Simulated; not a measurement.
# NH4 (doublet): correlated methods under varied settings at distance N1–H4 along a hydrogen transfer = 1.519 Å

Aim: run NH4 (doublet) at one geometry under a spread of methods and options, and see what each costs and gives.

Program: an electronic-structure code, Gaussian basis. Level of theory: the settings change from run to run. These are calculated values, not measurements.

5 further runs of the same task are left out: 5 that didn't finish.

**1. What is computed**

The geometry derives from fragments relaxed apart (PBE0/def2-TZVP) and kept rigid, so it is no stationary point. A hydrogen atom is moved between rigid fragments.

5 atoms, charge 0, spin multiplicity 2.

Atoms are counted from 1 here; the program's logs count them from 0.

Bond lengths: N1–H2 1.012 Å, N1–H3 1.012 Å, H4–H5 0.745 Å. Angles: H2–N1–H3 107.1°.

**2. MP2 on ROHF/6-31G**

File in.yaml:

```yaml
crystal:
  periodic: [false, false, false]
  atoms:
    - {symbol: N, position_ang: [-0.178161, -0.031601, -0.049186]}
    - {symbol: H, position_ang: [-0.475441, 0.936233, -0.049186]}
    - {symbol: H, position_ang: [-0.475441, -0.433900, 0.831073]}
    - {symbol: H, position_ang: [1.340839, -0.031600, -0.049187]}
    - {symbol: H, position_ang: [2.085839, -0.031600, -0.049187]}
basis:
  gaussian: {orbitals: 6-31G, point_charges: [{charge: -0.50, position_ang: [6.374, 0.824, 0.585]}]}
magnetization: {spin_polarized: false, initial_magnetization: 1}
correlation: {method: mp2, electrons: all}
output: {forces: true}
```

On the command line:

```
$ dft run in.yaml --threads 1 --pin off --events-out ev --progress --plain --max-ram 2393MiB
```

The log of the run:

```text
Functional definition: HF
  name "HF"
  cite "Fock, Z. Phys. 61, 126 (1930) doi:10.1007/BF01340294"
  parent pbe
  exchange = exact_x
  correlation = 0
260 factors; integrals over basis functions are off by at most 1.1e-3 eV
mean field evaluation 1: about -1539.5356 eV, gradient 1.8e1 eV
mean field evaluation 2: about -1539.5334 eV, gradient 1.8e1 eV
mean field evaluation 4: about -1540.8871 eV, gradient 1.9e0 eV
mean field evaluation 8: about -1540.9502 eV, gradient 1.9e-2 eV
mean field -1540.95021743 eV, -56.6288759971 hartree, gradient 1.1e-6 eV, S^2 0.750000; 0 other end points of the search recorded, 0 dependent functions left out
mean field evaluation 16: about -1540.7534 eV, gradient 6.5e0 eV
reference -1540.95021743 eV, -56.6288759971 hartree; 6, 5 occupied and 11, 12 virtual orbitals, 260 factors
second order -2.97626643 eV of doubles, -0.04925274 eV of singles
the calculation of the forces begins
Total energy: -1543.97573660 eV, -56.7400617758 hartree
Atom 0 at    -0.178161    -0.031601    -0.049186 Å, force    -1.639104    -0.603429    -0.937171 eV/Å
Atom 1 at    -0.475441     0.936233    -0.049186 Å, force     0.008316     1.020067    -0.021470 eV/Å
Atom 2 at    -0.475441    -0.433900     0.831073 Å, force     0.005233    -0.440713     0.921393 eV/Å
Atom 3 at     1.340839    -0.031600    -0.049187 Å, force     0.425694    -0.133805    -0.204588 eV/Å
Atom 4 at     2.085839    -0.031600    -0.049187 Å, force     1.193051     0.150927     0.232576 eV/Å
Dipole moment:    -0.200150     0.234381     0.363288 e Å
```

Wall time 0.24 s (1 thread of AMD EPYC 7R43, shared host).

**3. NEVPT2(9,6)/6-31G**

Edit in.yaml of step 2 so:

```diff
@@ -9,5 +9,5 @@
 basis:
-  gaussian: {orbitals: 6-31G, point_charges: [{charge: -0.50, position_ang: [6.374, 0.824, 0.585]}]}
+  gaussian: {orbitals: 6-31G, fitting: {mean_field: def2-universal-jkfit}}
 magnetization: {spin_polarized: false, initial_magnetization: 1}
-correlation: {method: mp2, electrons: all}
-output: {forces: true}
+correlation: {method: sc_nevpt2, electrons: all, active_space: {window: {electrons: 9, orbitals: 6}}}
+accuracy: high
```

The command is unchanged.

The log of the run:

```text
Functional definition: HF
  name "HF"
  cite "Fock, Z. Phys. 61, 126 (1930) doi:10.1007/BF01340294"
  parent pbe
  exchange = exact_x
  correlation = 0
149 factors; integrals over basis functions are off by at most 4.3e-2 eV
mean field evaluation 1: about -1539.6333 eV, gradient 1.8e1 eV
mean field evaluation 2: about -1540.6187 eV, gradient 1.0e1 eV
mean field evaluation 4: about -1540.9852 eV, gradient 5.5e-1 eV
mean field evaluation 8: about -1540.9968 eV, gradient 2.8e-8 eV
mean field -1540.99684252 eV, -56.6305894375 hartree, gradient 2.8e-8 eV, S^2 0.750000; 0 other end points of the search recorded, 0 dependent functions left out
reference -1540.99684252 eV, -56.6305894375 hartree; 6, 5 occupied and 11, 12 virtual orbitals, 149 factors
state -1541.59536405 eV, -56.6525846981 hartree
state -1541.59536405 eV, -56.6525846981 hartree; corrected -1543.80679710 eV, -56.7338533637 hartree
Total energy: -1543.80679710 eV, -56.7338533637 hartree
```

Run time: 0.33 s. Hardware: 1 thread of AMD EPYC 7R43, shared host.

From the report: 90 determinants; active occupations 2.00, 2.00, 2.00, 1.98, 1.00, 0.02.

**4. CASSCF(1,9)/def2-mTZVP**

Edit in.yaml of step 3 so:

```diff
@@ -9,5 +9,4 @@
 basis:
-  gaussian: {orbitals: 6-31G, fitting: {mean_field: def2-universal-jkfit}}
+  gaussian: {orbitals: def2-mTZVP}
 magnetization: {spin_polarized: false, initial_magnetization: 1}
-correlation: {method: sc_nevpt2, electrons: all, active_space: {window: {electrons: 9, orbitals: 6}}}
-accuracy: high
+correlation: {active_space: {window: {electrons: 1, orbitals: 9}, states: [{multiplicity: 2, weights: [1, 1, 1, 0.5]}], root: 2}}
```

The command is unchanged.

The log of the run:

```text
Functional definition: HF
  name "HF"
  cite "Fock, Z. Phys. 61, 126 (1930) doi:10.1007/BF01340294"
  parent pbe
  exchange = exact_x
  correlation = 0
509 factors; integrals over basis functions are off by at most 2.2e-7 eV
mean field evaluation 1: about -1540.3913 eV, gradient 2.2e1 eV
mean field evaluation 2: about -1540.3899 eV, gradient 2.2e1 eV
mean field evaluation 4: about -1542.0825 eV, gradient 2.3e0 eV
mean field evaluation 8: about -1542.1571 eV, gradient 3.1e-2 eV
mean field -1542.15706874 eV, -56.6732269645 hartree, gradient 2.5e-6 eV, S^2 0.750000; 0 other end points of the search recorded, 0 dependent functions left out
reference -1542.15706874 eV, -56.6732269645 hartree; 6, 5 occupied and 25, 26 virtual orbitals, 509 factors
state -1541.45774178 eV, -56.6475271727 hartree
state -1534.43764303 eV, -56.3895433021 hartree
state -1532.67258243 eV, -56.3246785215 hartree
state -1530.19619569 eV, -56.2336729873 hartree
Total energy: -1532.67258243 eV, -56.3246785215 hartree
```

It took 0.66 s on 1 thread of AMD EPYC 7R43, shared host.

From the report: 9 determinants; active occupations (of the averaged states) 0.29, 0.29, 0.29, 0.14, 0.00, 0.00, 0.00, 0.00, 0.00.

**5. BCCD on UHF/6-31G***

File in.yaml:

```yaml
crystal:
  periodic: [false, false, false]
  atoms:
    - {symbol: N, position_ang: [-0.178161, -0.031601, -0.049186]}
    - {symbol: H, position_ang: [-0.475441, 0.936233, -0.049186]}
    - {symbol: H, position_ang: [-0.475441, -0.433900, 0.831073]}
    - {symbol: H, position_ang: [1.340839, -0.031600, -0.049187]}
    - {symbol: H, position_ang: [2.085839, -0.031600, -0.049187]}
basis:
  gaussian: {orbitals: "6-31G*", point_charges: [{charge: -1.00, position_ang: [5.588, -0.917, 0.619]}]}
magnetization: {spin_polarized: true, initial_magnetization: 1}
correlation: {method: bccd, electrons: valence}
accuracy: high
scf: {omitted_lower_state_checks: [cluster_reference]}
```

Same command.

The log of the run (excerpt; [...] marks lines left out):

```text
Functional definition: HF
  name "HF"
  cite "Fock, Z. Phys. 61, 126 (1930) doi:10.1007/BF01340294"
  parent pbe
[...]
464 factors; integrals over basis functions are off by at most 2.4e-9 eV
[...]
mean field -1541.62078060 eV, -56.6535187389 hartree, gradient 2.8e-8 eV, S^2 0.766012; 0 other end points of the search recorded, 0 dependent functions left out
1 core orbitals not correlated: weight in the atoms' cores, before any rotation towards them, 1.000 or more for the frozen orbitals, at most 0.000 for the correlated occupied ones
reference -1541.62078060 eV, -56.6535187389 hartree; 5, 4 occupied and 17, 18 virtual orbitals, 464 factors
second order -4.27145878 eV of doubles, -0.00000000 eV of singles
cycle   1  -4.73100753 eV  change   -4.6e-1 eV  update   5.0e-2
[...]
cycle  26  -4.94077600 eV  change   5.3e-10 eV  update  4.9e-10
Total energy: -1546.56155660 eV, -56.8350889078 hartree
Checks for a lower state left out: cluster_reference
```

Wall time 0.66 s (1 thread of AMD EPYC 7R43, shared host).

From the report: ⟨S²⟩ of the determinant 0.766 (pure doublet: 0.75); correlation -4.9408 eV; largest double amplitude 0.05.

**6. CCSDT on ROHF/6-31G***

File in.yaml:

```yaml
crystal:
  periodic: [false, false, false]
  atoms:
    - {symbol: N, position_ang: [-0.178161, -0.031601, -0.049186]}
    - {symbol: H, position_ang: [-0.475441, 0.936233, -0.049186]}
    - {symbol: H, position_ang: [-0.475441, -0.433900, 0.831073]}
    - {symbol: H, position_ang: [1.340839, -0.031600, -0.049187]}
    - {symbol: H, position_ang: [2.085839, -0.031600, -0.049187]}
basis:
  gaussian: {orbitals: "6-31G*"}
magnetization: {spin_polarized: false, initial_magnetization: 1}
correlation: {method: ccsdt, electrons: outside_noble_gas}
```

Launched as before.

The log of the run (excerpt; [...] marks lines left out):

```text
Functional definition: HF
  name "HF"
  cite "Fock, Z. Phys. 61, 126 (1930) doi:10.1007/BF01340294"
  parent pbe
[...]
432 factors; integrals over basis functions are off by at most 1.2e-7 eV
[...]
mean field -1541.56013771 eV, -56.6512901540 hartree, gradient 7.2e-7 eV, S^2 0.750000; 0 other end points of the search recorded, 0 dependent functions left out
1 core orbitals not correlated: weight in the atoms' cores, before any rotation towards them, 1.000 or more for the frozen orbitals, at most 0.000 for the correlated occupied ones
reference -1541.56013771 eV, -56.6512901540 hartree; 5, 4 occupied and 17, 18 virtual orbitals, 432 factors
second order -4.30427772 eV of doubles, -0.08779626 eV of singles
cycle   1  -4.84847242 eV  change   -4.5e-1 eV  update   5.4e-2
[...]
cycle  17  -5.14946729 eV  change   -3.3e-7 eV  update   6.4e-7
Total energy: -1546.70960500 eV, -56.8405295864 hartree
```

Wall time 1.8 s (1 thread of AMD EPYC 7R43, shared host).

From the report: correlation -5.1495 eV; T1 0.024; largest double amplitude 0.05.

**7. MP2 on ROHF/def2-mTZVP**

Edit in.yaml of step 6 so:

```diff
@@ -9,4 +9,4 @@
 basis:
-  gaussian: {orbitals: "6-31G*"}
+  gaussian: {orbitals: def2-mTZVP}
 magnetization: {spin_polarized: false, initial_magnetization: 1}
-correlation: {method: ccsdt, electrons: outside_noble_gas}
+correlation: {method: mp2, electrons: valence}
```

The command is unchanged.

The log of the run:

```text
Functional definition: HF
  name "HF"
  cite "Fock, Z. Phys. 61, 126 (1930) doi:10.1007/BF01340294"
  parent pbe
  exchange = exact_x
  correlation = 0
301 factors; integrals over basis functions are off by at most 1.2e-3 eV
mean field evaluation 1: about -1540.3905 eV, gradient 2.2e1 eV
mean field evaluation 2: about -1540.3897 eV, gradient 2.2e1 eV
mean field evaluation 4: about -1542.0826 eV, gradient 2.3e0 eV
mean field evaluation 8: about -1542.1521 eV, gradient 2.9e-1 eV
mean field evaluation 16: about -1542.1571 eV, gradient 1.8e-6 eV
mean field -1542.15706592 eV, -56.6732268611 hartree, gradient 1.8e-6 eV, S^2 0.750000; 0 other end points of the search recorded, 0 dependent functions left out
1 core orbitals not correlated: weight in the atoms' cores, before any rotation towards them, 1.000 or more for the frozen orbitals, at most 0.000 for the correlated occupied ones
reference -1542.15706592 eV, -56.6732268611 hartree; 5, 4 occupied and 25, 26 virtual orbitals, 301 factors
second order -4.59496382 eV of doubles, -0.09066281 eV of singles
Total energy: -1546.84269256 eV, -56.8454204638 hartree
```

It took 0.21 s on 1 thread of AMD EPYC 7R43, shared host.

**8. NEVPT4(SD)(3,7)/6-31G**

Edit in.yaml of step 7 so:

```diff
@@ -9,4 +9,4 @@
 basis:
-  gaussian: {orbitals: def2-mTZVP}
+  gaussian: {orbitals: 6-31G, fitting: {mean_field: def2-universal-jkfit}, point_charges: [{charge: 1.00, position_ang: [4.730, -0.517, 0.244]}]}
 magnetization: {spin_polarized: false, initial_magnetization: 1}
-correlation: {method: mp2, electrons: valence}
+correlation: {method: fic_nevpt4_sd, electrons: outside_noble_gas, active_space: {window: {electrons: 3, orbitals: 7}}}
```

Same command.

The log of the run (excerpt; [...] marks lines left out):

```text
Functional definition: HF
  name "HF"
  cite "Fock, Z. Phys. 61, 126 (1930) doi:10.1007/BF01340294"
  parent pbe
[...]
149 factors; integrals over basis functions are off by at most 4.3e-2 eV
[...]
mean field -1541.41308014 eV, -56.6458858878 hartree, gradient 1.7e-6 eV, S^2 0.750000; 0 other end points of the search recorded, 0 dependent functions left out
reference -1541.41308014 eV, -56.6458858878 hartree; 6, 5 occupied and 11, 12 virtual orbitals, 149 factors
state -1542.24177908 eV, -56.6763400122 hartree
state -1542.24177908 eV, -56.6763400122 hartree; corrected -1544.86887775 eV, -56.7728841077 hartree
state -1542.24120557 eV, -56.6763189360 hartree
state -1542.24120557 eV, -56.6763189360 hartree; corrected -1544.85902779 eV, -56.7725221283 hartree
state -1542.24177908 eV, -56.6763400122 hartree; corrected -1544.86887775 eV, -56.7728841077 hartree
state -1542.07164286 eV, -56.6700876213 hartree
state -1542.07164286 eV, -56.6700876213 hartree; corrected -1544.90367184 eV, -56.7741627666 hartree
state -1542.07164286 eV, -56.6700876213 hartree; corrected -1544.90367184 eV, -56.7741627666 hartree
the orbitals are reached from a further start. From the first start the search ends at -1542.24177689 eV, -56.6763399316 hartree
WARN: 1 active orbitals are nearly empty or full. The corrections depend on them more than the energy does, and are more stable in an active space without them
WARN: the results are in doubt because another end's mean lies 0.170 eV lower, and its corrected mean 0.035 eV higher
Total energy: -1544.90367184 eV, -56.7741627666 hartree
In doubt: another end's mean lies 0.170 eV lower, and its corrected mean 0.035 eV higher
```

It took 2.4 s on 1 thread of AMD EPYC 7R43, shared host.

From the report: 147 determinants; active occupations 1.97, 1.00, 0.02, 0.01, 0.00, 0.00, 0.00. The program marks this result as in doubt; its last lines say why.

**9. CCSDT(Q)/B on ROHF/def2-SVP**

File in.yaml:

```yaml
crystal:
  periodic: [false, false, false]
  atoms:
    - {symbol: N, position_ang: [-0.178161, -0.031601, -0.049186]}
    - {symbol: H, position_ang: [-0.475441, 0.936233, -0.049186]}
    - {symbol: H, position_ang: [-0.475441, -0.433900, 0.831073]}
    - {symbol: H, position_ang: [1.340839, -0.031600, -0.049187]}
    - {symbol: H, position_ang: [2.085839, -0.031600, -0.049187]}
basis:
  gaussian: {orbitals: def2-SVP, point_charges: [{charge: 0.50, position_ang: [4.714, 0.497, -0.088]}]}
magnetization: {spin_polarized: false, initial_magnetization: 1}
correlation: {method: ccsdt_q_b, electrons: outside_noble_gas}
output: {forces: true}
```

The command is unchanged.

The log of the run (excerpt; [...] marks lines left out):

```text
Functional definition: HF
  name "HF"
  cite "Fock, Z. Phys. 61, 126 (1930) doi:10.1007/BF01340294"
  parent pbe
[...]
609 factors; integrals over basis functions are off by at most 2.2e-7 eV
[...]
mean field -1540.68812372 eV, -56.6192442307 hartree, gradient 2.5e-6 eV, S^2 0.750000; 1 other end points of the search recorded, 0 dependent functions left out
determinant -1540.68812372 eV, -56.6192442307 hartree, with singles and doubles -1546.36718052 eV, -56.8279457189 hartree
determinant -1538.66066245 eV, -56.5447364033 hartree, with singles and doubles -1544.33707376 eV, -56.7533406714 hartree
1 core orbitals not correlated: weight in the atoms' cores, before any rotation towards them, 1.000 or more for the frozen orbitals, at most 0.000 for the correlated occupied ones
reference -1540.68812372 eV, -56.6192442307 hartree; 5, 4 occupied and 28, 29 virtual orbitals, 609 factors
second order -4.88978601 eV of doubles, -0.08388020 eV of singles
cycle   1  -5.47150940 eV  change   -5.0e-1 eV  update   5.4e-2
[...]
cycle  18  -5.79063935 eV  change   -3.6e-7 eV  update   4.8e-7
perturbative correction -0.00633666 eV, -0.0002328679 hartree
[...]
Total energy: -1546.48509973 eV, -56.8322791697 hartree
Atom 0 at    -0.178161    -0.031601    -0.049186 Å, force    -0.792926    -0.747962    -1.171192 eV/Å
Atom 1 at    -0.475441     0.936233    -0.049186 Å, force    -0.285238     0.863038     0.301440 eV/Å
Atom 2 at    -0.475441    -0.433900     0.831073 Å, force    -0.277954    -0.091522     0.906197 eV/Å
Atom 3 at     1.340839    -0.031600    -0.049187 Å, force    -0.834579    -0.200573    -0.312858 eV/Å
Atom 4 at     2.085839    -0.031600    -0.049187 Å, force     2.291195     0.209023     0.288716 eV/Å
Dipole moment:    -0.398495     0.176492     0.281156 e Å
```

Wall time 1.9 min (1 thread of AMD EPYC 7R43, shared host); peak memory 1 GiB.

From the report: correlation -5.7970 eV; T1 0.021; largest double amplitude 0.04.

**10. The runs in one table**

 † marks a result that the program doubts.

| level | correlated | functions | energy (eV) | time |
| --- | --- | --- | --- | --- |
| MP2 on ROHF/6-31G (beside a point charge) | all | 17 | -1543.9757 | 0.24 s |
| NEVPT2(9,6)/6-31G | all | 17 | -1543.8068 | 0.33 s |
| CASSCF(1,9)/def2-mTZVP (excited root 2 of an average) |  | 31 | -1532.6726 | 0.66 s |
| BCCD on UHF/6-31G* (beside a point charge) | valence | 23 | -1546.5616 | 0.66 s |
| CCSDT on ROHF/6-31G* | outside noble gas | 23 | -1546.7096 | 1.8 s |
| MP2 on ROHF/def2-mTZVP | valence | 31 | -1546.8427 | 0.21 s |
| NEVPT4(SD)(3,7)/6-31G (beside a point charge) † | outside noble gas | 17 | -1544.9037 | 2.4 s |
| CCSDT(Q)/B on ROHF/def2-SVP (beside a point charge) | outside noble gas | 34 | -1546.4851 | 1.9 min |

**11. What came out**

| quantity | value |
| --- | --- |
| runs | 8 |
| quickest | MP2 on ROHF/def2-mTZVP, 0.21 s |
| slowest | CCSDT(Q)/B on ROHF/def2-SVP (beside a point charge), 1.9 min |

What this shows: Total energies in different bases, with other cores or another treatment of relativity can't be set against each other. CCSDT(Q)/B on ROHF/def2-SVP (beside a point charge) took 536 times as long as MP2 on ROHF/def2-mTZVP; the jobs differ in more than the method.
